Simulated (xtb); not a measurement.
xtb input (GFN2-xTB):

```bash
xtb mol.xyz --gfn 2 --ohess tight --chrg 1 --uhf 1
```
mol.xyz:
```
6

C     -0.17920877     0.30992506     0.01900077
O     -0.15441382    -1.06077272    -0.02523312
H     -1.16647837     0.62056704    -0.02132444
H      0.81086095    -1.40991383    -0.02294202
H      0.31684065     0.71995908     0.85933406
H      0.34705917     0.71347614    -0.86193357
```

Output:

```
-----------------------------------------------------------
     |                   =====================                   |
     |                           x T B                           |
     |                   =====================                   |
     |                         S. Grimme                         |
     |          Mulliken Center for Theoretical Chemistry        |
     |                    University of Bonn                     |
      -----------------------------------------------------------

   xtb is free software: you can redistribute it and/or modify it under
   the terms of the GNU Lesser General Public License as published by
   the Free Software Foundation, either version 3 of the License, or
   (at your option) any later version.

   xtb is distributed in the hope that it will be useful,
   but WITHOUT ANY WARRANTY; without even the implied warranty of
   MERCHANTABILITY or FITNESS FOR A PARTICULAR PURPOSE.  See the
   GNU Lesser General Public License for more details.

   Cite this work as:
   * C. Bannwarth, E. Caldeweyher, S. Ehlert, A. Hansen, P. Pracht,
     J. Seibert, S. Spicher, S. Grimme, WIREs Comput. Mol. Sci., 2020, 11,
     e01493. DOI: 10.1002/wcms.1493

   for GFN2-xTB:
   * C. Bannwarth, S. Ehlert and S. Grimme., J. Chem. Theory Comput., 2019,
     15, 1652-1671. DOI: 10.1021/acs.jctc.8b01176
   for GFN1-xTB:
   * S. Grimme, C. Bannwarth, P. Shushkov, J. Chem. Theory Comput., 2017,
     13, 1989-2009. DOI: 10.1021/acs.jctc.7b00118
   for GFN0-xTB:
   * P. Pracht, E. Caldeweyher, S. Ehlert, S. Grimme, ChemRxiv, 2019, preprint.
     DOI: 10.26434/chemrxiv.8326202.v1
   for GFN-FF:
   * S. Spicher and S. Grimme, Angew. Chem. Int. Ed., 2020, 59, 15665-15673.
     DOI: 10.1002/anie.202004239

   for ALPB and GBSA implicit solvation:
   * S. Ehlert, M. Stahn, S. Spicher, S. Grimme, J. Chem. Theory Comput.,
     2021, 17, 4250-4261. DOI: 10.1021/acs.jctc.1c00471

   for ddCOSMO and CPCM-X implicit solvation:
   * M. Stahn, S. Ehlert, S. Grimme, J. Phys. Chem. A,
     2023, XX, XXXX-XXXX. DOI: 10.1021/acs.jpca.3c04382

   for DFT-D4:
   * E. Caldeweyher, C. Bannwarth and S. Grimme, J. Chem. Phys., 2017,
     147, 034112. DOI: 10.1063/1.4993215
   * E. Caldeweyher, S. Ehlert, A. Hansen, H. Neugebauer, S. Spicher,
     C. Bannwarth and S. Grimme, J. Chem. Phys., 2019, 150, 154122.
     DOI: 10.1063/1.5090222
   * E. Caldeweyher, J.-M. Mewes, S. Ehlert and S. Grimme, Phys. Chem. Chem. Phys.
     2020, 22, 8499-8512. DOI: 10.1039/D0CP00502A

   for sTDA-xTB:
   * S. Grimme and C. Bannwarth, J. Chem. Phys., 2016, 145, 054103.
     DOI: 10.1063/1.4959605

   in the mass-spec context:
   * V. Asgeirsson, C. Bauer and S. Grimme, Chem. Sci., 2017, 8, 4879.
[...]
          |                Geometry Summary                 |
           -------------------------------------------------

      molecular mass/u    :       32.0419038
   center of mass at/Å    :       -0.1246527      -0.3999886      -0.0215403
  moments of inertia/u·Å² :        0.3906492E+01   0.1860507E+02   0.1974029E+02
rotational constants/cm⁻¹ :        0.4315286E+01   0.9060772E+00   0.8539708E+00

 * 5 selected distances

     #   Z          #   Z                                           value/Å
     1   6 C        2   8 O                                       1.3251107 (max)
     1   6 C        3   1 H                                       1.0981676
     2   8 O        4   1 H                                       0.9818934 (min)
     1   6 C        5   1 H                                       1.1270123
     1   6 C        6   1 H                                       1.1304331

 * 3 distinct bonds (by element types)

   Z      Z             #   av. dist./Å        max./Å        min./Å
   1 H    6 C           3     1.1185377     1.1304331     1.0981676
   1 H    8 O           1     0.9818934     0.9818934     0.9818934
   6 C    8 O           1     1.3251107     1.3251107     1.3251107

           -------------------------------------------------
          |               Frequency Printout                |
           -------------------------------------------------
 projected vibrational frequencies (cm⁻¹)
eigval :       -0.00    -0.00    -0.00    -0.00    -0.00     0.00
eigval :       22.92   898.83   992.26  1139.34  1181.18  1194.39
eigval :     1257.25  1374.19  2495.21  2638.28  2954.28  3247.64
 reduced masses (amu)
   1:  4.52   2:  8.51   3: 11.50   4:  8.12   5: 11.39   6: 13.92   7:  2.78   8:  3.23
   9:  1.76  10:  2.16  11:  4.29  12:  3.21  13:  9.67  14:  4.13  15:  1.72  16:  1.57
  17:  1.78  18:  1.88
 IR intensities (km·mol⁻¹)
   1:113.21   2: 35.53   3: 42.92   4: 10.26   5:  0.57   6:  8.54   7: 15.19   8: 36.40
   9: 69.43  10:156.97  11: 40.46  12:237.31  13: 84.22  14: 15.34  15:166.24  16: 44.46
  17: 35.03  18:169.10
 Raman intensities (Ä⁴*amu⁻¹)
   1:  0.00   2:  0.00   3:  0.00   4:  0.00   5:  0.00   6:  0.00   7:  0.00   8:  0.00
   9:  0.00  10:  0.00  11:  0.00  12:  0.00  13:  0.00  14:  0.00  15:  0.00  16:  0.00
  17:  0.00  18:  0.00
 output can be read by thermo (or use thermo option).
 writing <g98.out> molden fake output.
 recommended (thermochemical) frequency scaling factor: 1.0
           -------------------------------------------------
          |             Thermodynamic Functions             |
           -------------------------------------------------

cs  symmetry found (for desy threshold:  0.10E+00) used in thermo

          ...................................................
          :                      SETUP                      :
Note: The following floating-point exceptions are signalling: IEEE_DENORMAL
normal termination of xtb
          :.................................................:
          :  # frequencies                          12      :
          :  # imaginary freq.                       0      :
          :  linear?                             false      :
          :  only rotor calc.                    false      :
          :  symmetry                               cs      :
          :  rotational number                       1      :
          :  scaling factor                  1.0000000      :
          :  rotor cutoff                   50.0000000 cm⁻¹ :
          :  imag. cutoff                  -20.0000000 cm⁻¹ :
          :.................................................:

    mode    ω/cm⁻¹     T·S(HO)/kcal·mol⁻¹    T·S(FR)/kcal·mol⁻¹   T·S(vib)
   ------------------------------------------------------------------------
       1     22.92    -1.89724 (  4.23%)    -1.27251 ( 95.77%)    -1.29894
   ------------------------------------------------------------------------

   temp. (K)  partition function   enthalpy   heat capacity  entropy
                                   cal/mol     cal/K/mol   cal/K/mol   J/K/mol
 298.15  VIB   9.90                  667.284      2.886      4.787
         ROT  0.289E+04              888.752      2.981     18.820
         INT  0.286E+05             1556.036      5.867     23.606
         TR   0.175E+27             1481.254      4.968     36.309
         TOT                        3037.2901    10.8350    59.9154   250.6861

       T/K    H(0)-H(T)+PV         H(T)/Eh          T*S/Eh         G(T)/Eh
   ------------------------------------------------------------------------
    298.15    0.484023E-02    0.490271E-01    0.284677E-01    0.205593E-01
   ------------------------------------------------------------------------

         :::::::::::::::::::::::::::::::::::::::::::::::::::::
         ::                  THERMODYNAMIC                  ::
         :::::::::::::::::::::::::::::::::::::::::::::::::::::
         :: total free energy          -7.645998069886 Eh   ::
         ::.................................................::
         :: total energy               -7.666557382662 Eh   ::
         :: zero point energy           0.044186826353 Eh   ::
         :: G(RRHO) w/o ZPVE           -0.023627513576 Eh   ::
         :: G(RRHO) contrib.            0.020559312776 Eh   ::
         :::::::::::::::::::::::::::::::::::::::::::::::::::::

optimized geometry written to: xtbopt.xyz

           -------------------------------------------------
          | TOTAL ENERGY               -7.666557382662 Eh   |
          | TOTAL ENTHALPY             -7.617530326517 Eh   |
          | TOTAL FREE ENERGY          -7.645998069886 Eh   |
          | GRADIENT NORM               0.000085981070 Eh/α |
          | HOMO-LUMO GAP              13.352218663582 eV   |
           -------------------------------------------------

------------------------------------------------------------------------
------------------------------------------------------------------------
 total:
 SCF:
 ANC optimizer:
 analytical hessian:
```
